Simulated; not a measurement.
# SiF+ (triplet): wave-function methods side by side at distance Si1–F2 = 1.384 Å, 6-31G

Aim: climb from Hartree-Fock through coupled cluster and multireference methods for SiF+ (triplet) at one geometry and basis, and see what each rung misses.

Program: an electronic-structure code, Gaussian basis. Level of theory: 6-31G, core rule «outside noble gas», up to 6 orbitals frozen. These are calculated values, not measurements.

The runs, in order: UHF; CCSD(T) on ROHF; CCSD(T) on UHF; BCCD(T) on ROHF; CISD; CCSDT(Q) on ROHF; CCSDT(Q) on UHF; CISDTQ; CCSDTQ on ROHF; CCSDTQ on UHF; CASSCF and MRCISD+Q, 4 electrons in 4 orbitals; CASSCF and NEVPT2, 4 electrons in 4 orbitals; Full CI.

29 further runs of the same task are left out: 9 for a known fault of the program, 14 that didn't finish, 6 set aside as unsound or not needed.

## 1. What is computed

The geometry derives from a PBE0/def2-TZVP stationary point (not a proven minimum). One bond is set to the value named and the two fragments are kept rigid.

2 atoms, charge 1, spin multiplicity 3.

Atoms are counted from 1 here; the program's logs count them from 0.

Bond lengths: Si1–F2 1.384 Å.

In the tables R marks a restricted open-shell determinant and U an unrestricted one; 'pair' is the active space of 4 electrons in 4 orbitals; energies count from the table's Hartree-Fock row.

## 2. UHF

Contents of in.yaml:

```yaml
crystal:
  periodic: [false, false, false]
  atoms:
    - {symbol: Si, position_ang: [0.000000, 0.000000, 0.000000]}
    - {symbol: F, position_ang: [0.000000, 0.000000, 1.384000]}
basis:
  gaussian: {orbitals: 6-31G}
total_charge: 1
magnetization: {spin_polarized: true, initial_magnetization: 2}
hamiltonian: {xc: hf}
output: {orbitals: {seedname: orbitals}}
```

Launch:

```console
$ dft run in.yaml --threads 1 --pin off --events-out ev --progress --plain --max-ram 2393MiB
```

Log:

```text
Functional definition: HF
  name "HF"
  cite "Fock, Z. Phys. 61, 126 (1930) doi:10.1007/BF01340294"
  parent pbe
  exchange = exact_x
  correlation = 0
218 factors; integrals over basis functions are off by at most 1.5e-4 eV
mean field evaluation 1: about -10546.3566 eV, gradient 4.4e1 eV
mean field evaluation 2: about -10546.5327 eV, gradient 4.3e1 eV
mean field evaluation 4: about -10552.8043 eV, gradient 2.0e0 eV
mean field evaluation 8: about -10552.9221 eV, gradient 3.5e-1 eV
mean field evaluation 16: about -10552.9244 eV, gradient 2.8e-5 eV
mean field evaluation 32: about -10552.9244 eV, gradient 2.8e-5 eV
mean field -10552.92442484 eV, -387.8128195836 hartree, gradient 2.8e-5 eV, S^2 2.003310; 0 other end points of the search recorded, 0 dependent functions left out
reference -10552.92442484 eV, -387.8128195836 hartree; 12, 10 occupied and 10, 12 virtual orbitals, 218 factors
Total energy: -10552.92442484 eV, -387.8128195836 hartree
```

Run time: 0.12 s. Hardware: 1 thread of Arm Neoverse V2, shared host.

From the report: ⟨S²⟩ of the determinant 2.003 (pure triplet: 2.00).

## 3. CCSD(T) on ROHF

Contents of in.yaml:

```yaml
crystal:
  periodic: [false, false, false]
  atoms:
    - {symbol: Si, position_ang: [0.000000, 0.000000, 0.000000]}
    - {symbol: F, position_ang: [0.000000, 0.000000, 1.384000]}
basis:
  gaussian: {orbitals: 6-31G}
total_charge: 1
magnetization: {spin_polarized: false, initial_magnetization: 2}
correlation: {method: ccsd_t, electrons: outside_noble_gas}
output: {forces: true}
```

Same command.

Log, shortened:

```text
Functional definition: HF
  name "HF"
  cite "Fock, Z. Phys. 61, 126 (1930) doi:10.1007/BF01340294"
  parent pbe
[...]
218 factors; integrals over basis functions are off by at most 1.5e-4 eV
[...]
mean field -10552.89546648 eV, -387.8117553836 hartree, gradient 2.1e-6 eV, S^2 2.000000; 2 other end points of the search recorded, 0 dependent functions left out
[...]
6 core orbitals not correlated: weight in the atoms' cores, before any rotation towards them, 1.000 or more for the frozen orbitals, at most 0.000 for the correlated occupied ones
reference -10552.89546648 eV, -387.8117553836 hartree; 6, 4 occupied and 10, 12 virtual orbitals, 218 factors
second order -3.75073557 eV of doubles, -0.01632839 eV of singles
cycle   1  -3.61318915 eV  change    1.5e-1 eV  update   7.1e-2
[...]
cycle  11  -3.78985653 eV  change    9.4e-7 eV  update   2.6e-6
perturbative correction -0.06727137 eV, -0.0024721771 hartree
[...]
Total energy: -10556.75259437 eV, -387.9535022192 hartree
Atom 0 at     0.000000     0.000000     0.000000 Å, force     0.000000    -0.000000   -20.170481 eV/Å
Atom 1 at     0.000000     0.000000     1.384000 Å, force     0.000000     0.000000    20.170482 eV/Å
Dipole moment:     0.000000     0.000000    -0.888539 e Å
```

Wall time 0.49 s (1 thread of Arm Neoverse V2, shared host).

From the report: correlation -3.8571 eV; T1 0.022; largest double amplitude 0.04.

## 4. CCSD(T) on UHF

Changes to in.yaml since step 3:

```diff
@@ -8,3 +8,3 @@
 total_charge: 1
-magnetization: {spin_polarized: false, initial_magnetization: 2}
+magnetization: {spin_polarized: true, initial_magnetization: 2}
 correlation: {method: ccsd_t, electrons: outside_noble_gas}
```

The command is unchanged.

Log, shortened:

```text
Functional definition: HF
  name "HF"
  cite "Fock, Z. Phys. 61, 126 (1930) doi:10.1007/BF01340294"
  parent pbe
[...]
218 factors; integrals over basis functions are off by at most 1.5e-4 eV
[...]
mean field -10552.92442484 eV, -387.8128195836 hartree, gradient 2.9e-6 eV, S^2 2.003310; 1 other end points of the search recorded, 0 dependent functions left out
6 core orbitals not correlated: weight in the atoms' cores, before any rotation towards them, 1.000 or more for the frozen orbitals, at most 0.000 for the correlated occupied ones
reference -10552.92442484 eV, -387.8128195836 hartree; 6, 4 occupied and 10, 12 virtual orbitals, 218 factors
second order -3.75120652 eV of doubles, -0.00000000 eV of singles
cycle   1  -3.59101807 eV  change    1.6e-1 eV  update   7.0e-2
[...]
cycle  11  -3.76111904 eV  change    7.2e-7 eV  update   2.3e-6
perturbative correction -0.06769693 eV, -0.0024878162 hartree
[...]
Total energy: -10556.75324080 eV, -387.9535259752 hartree
Atom 0 at     0.000000     0.000000     0.000000 Å, force    -0.000000    -0.000000   -20.170378 eV/Å
Atom 1 at     0.000000     0.000000     1.384000 Å, force     0.000000     0.000000    20.170378 eV/Å
Dipole moment:     0.000000     0.000000    -0.888698 e Å
```

Run time: 0.48 s. Hardware: 1 thread of Arm Neoverse V2, shared host.

From the report: ⟨S²⟩ of the determinant 2.003 (pure triplet: 2.00); correlation -3.8288 eV; T1 0.019; largest double amplitude 0.04.

## 5. BCCD(T) on ROHF

Contents of in.yaml:

```yaml
crystal:
  periodic: [false, false, false]
  atoms:
    - {symbol: Si, position_ang: [0.000000, 0.000000, 0.000000]}
    - {symbol: F, position_ang: [0.000000, 0.000000, 1.384000]}
basis:
  gaussian: {orbitals: 6-31G}
total_charge: 1
magnetization: {spin_polarized: false, initial_magnetization: 2}
correlation: {method: bccd_t, electrons: outside_noble_gas}
```

Same command.

Log, shortened:

```text
Functional definition: HF
  name "HF"
  cite "Fock, Z. Phys. 61, 126 (1930) doi:10.1007/BF01340294"
  parent pbe
[...]
218 factors; integrals over basis functions are off by at most 1.5e-4 eV
[...]
mean field -10552.89546648 eV, -387.8117553836 hartree, gradient 2.1e-6 eV, S^2 2.000000; 2 other end points of the search recorded, 0 dependent functions left out
[...]
6 core orbitals not correlated: weight in the atoms' cores, before any rotation towards them, 1.000 or more for the frozen orbitals, at most 0.000 for the correlated occupied ones
reference -10552.89546648 eV, -387.8117553836 hartree; 6, 4 occupied and 10, 12 virtual orbitals, 218 factors
second order -3.75073557 eV of doubles, -0.01632839 eV of singles
cycle   1  -3.60447907 eV  change    1.6e-1 eV  update   7.1e-2
[...]
cycle  10  -3.76329201 eV  change    5.4e-6 eV  update   1.0e-5
perturbative correction -0.09725096 eV, -0.0035739070 hartree
Total energy: -10556.75600946 eV, -387.9536277213 hartree
```

It took 0.52 s on 1 thread of Arm Neoverse V2, shared host.

From the report: correlation -3.8605 eV; largest double amplitude 0.04.

## 6. CISD

Changes to in.yaml since step 5:

```diff
@@ -9,2 +9,2 @@
 magnetization: {spin_polarized: false, initial_magnetization: 2}
-correlation: {method: bccd_t, electrons: outside_noble_gas}
+correlation: {active_space: {ras: {orbitals: [4, 2, 10], electrons: 10, max_holes: 2, max_particles: 2}, fixed_orbitals: true}}
```

The command is unchanged.

Log:

```text
Functional definition: HF
  name "HF"
  cite "Fock, Z. Phys. 61, 126 (1930) doi:10.1007/BF01340294"
  parent pbe
  exchange = exact_x
  correlation = 0
218 factors; integrals over basis functions are off by at most 1.5e-4 eV
mean field evaluation 1: about -10546.1195 eV, gradient 6.0e1 eV
mean field evaluation 2: about -10546.2826 eV, gradient 5.9e1 eV
mean field evaluation 4: about -10552.7057 eV, gradient 5.5e0 eV
mean field evaluation 8: about -10552.8952 eV, gradient 2.2e-1 eV
mean field evaluation 16: about -10552.3150 eV, gradient 6.0e0 eV
mean field evaluation 32: about -10546.8179 eV, gradient 1.7e1 eV
mean field -10552.89546648 eV, -387.8117553836 hartree, gradient 2.1e-6 eV, S^2 2.000000; 2 other end points of the search recorded, 0 dependent functions left out
reference -10552.89546648 eV, -387.8117553836 hartree; 12, 10 occupied and 10, 12 virtual orbitals, 218 factors
state -10556.55459546 eV, -387.9462258936 hartree
Total energy: -10556.55459546 eV, -387.9462258936 hartree
```

It took 0.61 s on 1 thread of Arm Neoverse V2, shared host.

From the report: 3,922 determinants.

## 7. CCSDT(Q) on ROHF

Changes to in.yaml since step 6:

```diff
@@ -9,2 +9,2 @@
 magnetization: {spin_polarized: false, initial_magnetization: 2}
-correlation: {active_space: {ras: {orbitals: [4, 2, 10], electrons: 10, max_holes: 2, max_particles: 2}, fixed_orbitals: true}}
+correlation: {method: ccsdt_q, electrons: outside_noble_gas}
```

The command is unchanged.

Log, shortened:

```text
Functional definition: HF
  name "HF"
  cite "Fock, Z. Phys. 61, 126 (1930) doi:10.1007/BF01340294"
  parent pbe
[...]
397 factors; integrals over basis functions are off by at most 3.5e-8 eV
[...]
mean field -10552.89563062 eV, -387.8117614157 hartree, gradient 2.2e-6 eV, S^2 2.000000; 2 other end points of the search recorded, 0 dependent functions left out
[...]
6 core orbitals not correlated: weight in the atoms' cores, before any rotation towards them, 1.000 or more for the frozen orbitals, at most 0.000 for the correlated occupied ones
reference -10552.89563062 eV, -387.8117614157 hartree; 6, 4 occupied and 10, 12 virtual orbitals, 397 factors
second order -3.75079176 eV of doubles, -0.01632821 eV of singles
cycle   1  -3.61323412 eV  change    1.5e-1 eV  update   7.6e-2
[...]
cycle  16  -3.86539393 eV  change    1.2e-7 eV  update   4.9e-7
perturbative correction -0.00616750 eV, -0.0002266515 hartree
Total energy: -10556.76719205 eV, -387.9540386742 hartree
```

Wall time 2.9 s (1 thread of Arm Neoverse V2, shared host).

From the report: correlation -3.8716 eV; T1 0.021; largest double amplitude 0.04.

## 8. CCSDT(Q) on UHF

Changes to in.yaml since step 7:

```diff
@@ -8,3 +8,3 @@
 total_charge: 1
-magnetization: {spin_polarized: false, initial_magnetization: 2}
+magnetization: {spin_polarized: true, initial_magnetization: 2}
 correlation: {method: ccsdt_q, electrons: outside_noble_gas}
```

Same command.

Log, shortened:

```text
Functional definition: HF
  name "HF"
  cite "Fock, Z. Phys. 61, 126 (1930) doi:10.1007/BF01340294"
  parent pbe
[...]
397 factors; integrals over basis functions are off by at most 3.5e-8 eV
[...]
mean field -10552.92458849 eV, -387.8128255979 hartree, gradient 3.0e-6 eV, S^2 2.003310; 1 other end points of the search recorded, 0 dependent functions left out
6 core orbitals not correlated: weight in the atoms' cores, before any rotation towards them, 1.000 or more for the frozen orbitals, at most 0.000 for the correlated occupied ones
reference -10552.92458849 eV, -387.8128255979 hartree; 6, 4 occupied and 10, 12 virtual orbitals, 397 factors
second order -3.75126255 eV of doubles, -0.00000000 eV of singles
cycle   1  -3.59106326 eV  change    1.6e-1 eV  update   7.5e-2
[...]
cycle  16  -3.83695485 eV  change    1.5e-7 eV  update   4.7e-7
perturbative correction -0.00874398 eV, -0.0003213352 hartree
Total energy: -10556.77028732 eV, -387.9541524231 hartree
```

Wall time 2.5 s (1 thread of Arm Neoverse V2, shared host).

From the report: ⟨S²⟩ of the determinant 2.003 (pure triplet: 2.00); correlation -3.8457 eV; T1 0.018; largest double amplitude 0.04.

[end of part 1 of 2]
